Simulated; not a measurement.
For black phosphorus, PBE (PAW) gives:

- volume per atom: 21.34 Å³/atom
- cohesive energy: 3.48 eV/atom
- band gap at the measured cell (atoms relaxed with PBEsol): 0.00 eV

Question: What does HSE06 (plane waves, PAW) give for the same quantities?

Answer: 
- equilibrium volume per atom: 20.83 Å³/atom (shrinks by 2.4 %)
- cohesive energy: 3.34 eV/atom (decreases by 0.14 eV/atom)
- band gap at the measured cell (atoms relaxed with PBEsol): 0.13 eV (grows by 0.13 eV)

For comparison: equilibrium volume per atom 18.97 Å³/atom (measured, temperature not stated, not corrected to a static lattice; as tabulated in Appalakondaiah et al. (2012), arXiv:1211.3512); band gap 0.35 eV (measured, temperature not stated, no zero-point or thermal correction; as tabulated in Das et al. (2018), arXiv:1807.05623).

Changes are worked out from the printed values.

Unless a cell is named, each level is at its own relaxed cell (PBE 21.35, HSE06 20.83 Å³/atom).

A gap of zero means that the bands touch or overlap. Density-functional gaps are differences of (generalised) Kohn–Sham levels.

Caveats: for a layered or molecular solid the relaxed cell lies over 5 % above the published volume, where the minimum can be shallow (PBE, HSE06); the cell comes from a level without a dispersion term, which matters for the spacing of layers, chains or molecules (PBE, HSE06). The program's density-functional and Hartree–Fock values are scalar-relativistic unless marked +SOC, with PAW data made under PBE.
